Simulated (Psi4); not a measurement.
# C2H4F2 (SMILES CC(F)F): M06-L/6-311+G(d,p)

What is the energy change on altering one bond length of C2H4F2 at M06-L/6-311+G**? 

Program for the calculation: Psi4 1.11.

1 further run of the same task is left out (set aside as unsound or not needed).

**The experiment to reproduce.**

NIST CCCBDB quotes, for the gas: dipole moment 2.27 D.

The results are compared with them further down.

**1. The structure to begin with**

C2H4F2: 8 atoms, total charge 0, spin state singlet. SMILES: `CC(F)F`. Geometry: relaxed at PBE0-D4/def2-TZVP.

Bond lengths: C1–C2 1.497 Å, C2–F3 1.361 Å, C2–F4 1.361 Å, C1–H5 1.091 Å, C1–H6 1.091 Å, C1–H7 1.090 Å, C2–H8 1.095 Å. Some angles: C1–C2–F3 110.3°, C1–C2–F4 110.3°, F3–C2–F4 107.0°, C1–C2–H8 114.0°, F3–C2–H8 107.5°, F4–C2–H8 107.5°, C2–C1–H5 109.4°, C2–C1–H6 109.9°, C2–C1–H7 109.9°, H5–C1–H6 109.3°.

**2. Energy and forces at M06-L/6-311+G(d,p)**

File c2h4f2.inp:

```
memory 1600 mb

molecule {
  0 1
  C      0.003300     0.777600     0.023300
  C     -0.052000    -0.718200    -0.008200
  F      0.925500    -1.243400     0.779100
  F      0.168200    -1.172100    -1.271900
  H      0.981400     1.111900    -0.325400
  H     -0.157200     1.132800     1.041800
  H     -0.771000     1.190600    -0.624000
  H     -1.006100    -1.136400     0.329500
  symmetry c1
}

set {
  reference            rks
  puream               true
  e_convergence        1e-09
  d_convergence        1e-08
  scf_type             pk
  dft_radial_points    99
  dft_spherical_points 590
}

energy_value, wavefunction = gradient("m06-l/6-311+G**", return_wfn=True)
```

Run with:

```console
$ psi4 c2h4f2.inp c2h4f2.out -n 1
```

c2h4f2.out:

```text
[...]
  Running in c1 symmetry.
[...]
  Nuclear repulsion =  132.710581920423635
[...]
  Multiplicity = 1
[...]
  Nalpha       = 17
  Nbeta        = 17
[...]
    Number of basis functions: 112
[...]
   @RKS iter   1:  -278.08520665089168   -2.48564e-01   6.72322e-03 DIIS/ADIIS
[...]
   @RKS iter  12:  -278.35363408204029   -2.72848e-12   7.44255e-09 DIIS
[...]
    Orbital Energies [Eh]
    ---------------------
    Doubly Occupied:
       1A    -24.511477     2A    -24.511441     3A    -10.214222
       4A    -10.066941     5A     -1.233921     6A     -1.179217
       7A     -0.748235     8A     -0.618217     9A     -0.515928
      10A     -0.513924    11A     -0.469752    12A     -0.401063
      13A     -0.388899    14A     -0.371685    15A     -0.365558
      16A     -0.352081    17A     -0.306417
[...]
  @RKS Final Energy:  -278.35363408204029
   => Energetics <=
    Nuclear Repulsion Energy =            132.7105819204236354
    One-Electron Energy =                -647.0504791406721097
    Two-Electron Energy =                 269.2796591101696322
    DFT Exchange-Correlation Energy =     -33.2933959719613739
    Empirical Dispersion Energy =           0.0000000000000000
    VV10 Nonlocal Energy =                  0.0000000000000000
    Total Energy =                       -278.3536340820402870
[...]
 Multipole Moments:
 ------------------------------------------------------------------------------------
     Multipole            Electronic (a.u.)      Nuclear  (a.u.)        Total (a.u.)
 ------------------------------------------------------------------------------------
 L = 1.  Multiply by 2.5417464519 to convert [e a0] to [Debye]
 Dipole X            :          1.9012315           -2.4677971           -0.5665656
 Dipole Y            :         -4.9813422            5.6432636            0.6619214
 Dipole Z            :         -0.8750827            1.1074789            0.2323963
 Magnitude           :                                                    0.9017453
[...]
  -Total Gradient:
     Atom            X                  Y                   Z
    ------   -----------------  -----------------  -----------------
       1        0.000117601473     0.000982808924    -0.000068365282
       2        0.004256955987    -0.005275501652    -0.001702489057
       3       -0.004451509065     0.002675920302    -0.003439365379
       4       -0.001092008481     0.002351708959     0.005620346139
       5        0.000299478144    -0.000647056668    -0.000121795820
       6       -0.000151494447    -0.000512750185     0.000358581387
       7       -0.000330579784    -0.000508930287    -0.000178257517
       8        0.001372337969     0.000926346300    -0.000476401462
[...]
```

It took 52 s on 1 thread of Intel Xeon Platinum 8488C (Sapphire Rapids), shared host; peak memory 0.66 GiB.

**3. The distorted shape: the energy at M06-L/6-311+G(d,p)**

File job.py:

```python
import psi4

psi4.set_memory('1600 MB')
psi4.set_num_threads(1)
psi4.set_output_file('output.dat', False)

molecule = psi4.geometry("""
0 1
C      0.480309     0.986682    -0.145536
C      0.425009    -0.509118    -0.177036
F      1.402509    -1.034318     0.610264
F      0.645209    -0.963018    -1.440736
H      1.458409     1.320982    -0.494236
H      0.319809     1.341882     0.872964
H     -0.293991     1.399682    -0.792836
H     -1.006100    -1.136400     0.329500
symmetry c1
no_reorient
no_com
""")

psi4.set_options({
    'reference': 'rks',
    'puream': True,
    'e_convergence': 1e-09,
    'd_convergence': 1e-08,
    'scf_type': 'pk',
    'dft_radial_points': 99,
    'dft_spherical_points': 590,
})

E, wfn = psi4.energy("m06-l/6-311+G**", molecule=molecule, return_wfn=True)
psi4.oeprop(wfn, "LOWDIN_CHARGES", "MAYER_INDICES", "MULLIKEN_CHARGES")
print('E =', round(E, 9))
```

Run with:

```console
$ python job.py
```

output.dat:

```text
[...]
  Running in c1 symmetry.
[...]
  Nuclear repulsion =  130.551355021501649
[...]
  Multiplicity = 1
[...]
  Nalpha       = 17
  Nbeta        = 17
[...]
    Number of basis functions: 112
[...]
   @RKS iter   1:  -277.98499065524931   -2.81620e-01   6.97458e-03 DIIS/ADIIS
[...]
   @RKS iter  12:  -278.28259457987008   -8.52651e-12   9.31969e-09 DIIS
[...]
    Orbital Energies [Eh]
    ---------------------
    Doubly Occupied:
       1A    -24.527077     2A    -24.527039     3A    -10.251586
       4A    -10.075815     5A     -1.245488     6A     -1.191401
       7A     -0.749756     8A     -0.611482     9A     -0.524558
      10A     -0.484905    11A     -0.477918    12A     -0.408359
      13A     -0.396240    14A     -0.381560    15A     -0.363686
      16A     -0.362065    17A     -0.280680
[...]
  @RKS Final Energy:  -278.28259457987008
   => Energetics <=
    Nuclear Repulsion Energy =            130.5513550215016494
    One-Electron Energy =                -642.5125853388040014
    Two-Electron Energy =                 266.8197073178474739
    DFT Exchange-Correlation Energy =     -33.1410715804151721
    Empirical Dispersion Energy =           0.0000000000000000
    VV10 Nonlocal Energy =                  0.0000000000000000
    Total Energy =                       -278.2825945798700786
[...]
 Multipole Moments:
 ------------------------------------------------------------------------------------
     Multipole            Electronic (a.u.)      Nuclear  (a.u.)        Total (a.u.)
 ------------------------------------------------------------------------------------
 L = 1.  Multiply by 2.5417464519 to convert [e a0] to [Debye]
 Dipole X            :        -46.3004902           45.9949834           -0.3055068
 Dipole Y            :         23.7900037          -23.0253566            0.7646470
 Dipole Z            :         18.0811896          -17.9416041            0.1395855
 Magnitude           :                                                    0.8351668
[...]
  Mulliken Charges: (a.u.)
   Center  Symbol    Alpha    Beta     Spin     Total
       1     C     3.20159  3.20159  0.00000 -0.40317
       2     C     2.96001  2.96001  0.00000  0.07999
       3     F     4.54604  4.54604  0.00000 -0.09207
       4     F     4.54608  4.54608  0.00000 -0.09216
       5     H     0.42148  0.42148  0.00000  0.15704
       6     H     0.42092  0.42092  0.00000  0.15817
       7     H     0.42091  0.42091  0.00000  0.15818
       8     H     0.48298  0.48298  0.00000  0.03403
   Total alpha = 17.00000, Total beta = 17.00000, Total charge =  0.00000
[...]
```

The script printed:

```text
E = -278.28259458
```

Run time: 44 s. Hardware: 1 thread of Intel Xeon Platinum 8488C (Sapphire Rapids), shared host; peak memory 0.65 GiB.

**4. What came out**

At M06-L/6-311+G**:

```
                                                         quantity          value
                                        first shape: total energy  -278.35363 Eh
                                       first shape: dipole moment         2.29 D
                                         first shape: HOMO energy       -8.34 eV
                                         first shape: LUMO energy        0.13 eV
                                       first shape: HOMO–LUMO gap        8.47 eV
                            first shape: largest force on an atom     0.359 eV/Å
                                    distorted shape: total energy  -278.28259 Eh
                                   distorted shape: dipole moment         2.12 D
                                     distorted shape: HOMO energy       -7.64 eV
                                     distorted shape: LUMO energy       -1.42 eV
                                   distorted shape: HOMO–LUMO gap        6.22 eV
energy change with the C2–H8 bond stretched from 1.095 to 1.643 Å       1.933 eV
```

With the C2–H8 bond stretched from 1.095 to 1.643 Å the energy rises by 1.93 eV (45 kcal/mol). The first shape isn't relaxed at this level, so the change isn't measured from a minimum. The largest force (first shape) is 0.36 eV/Å: the shape isn't a stationary point for this species at this level. Experiment gives 2.27 D for the dipole moment (NIST CCCBDB), so the computed value is 0.02 D (1.0 %) too high.
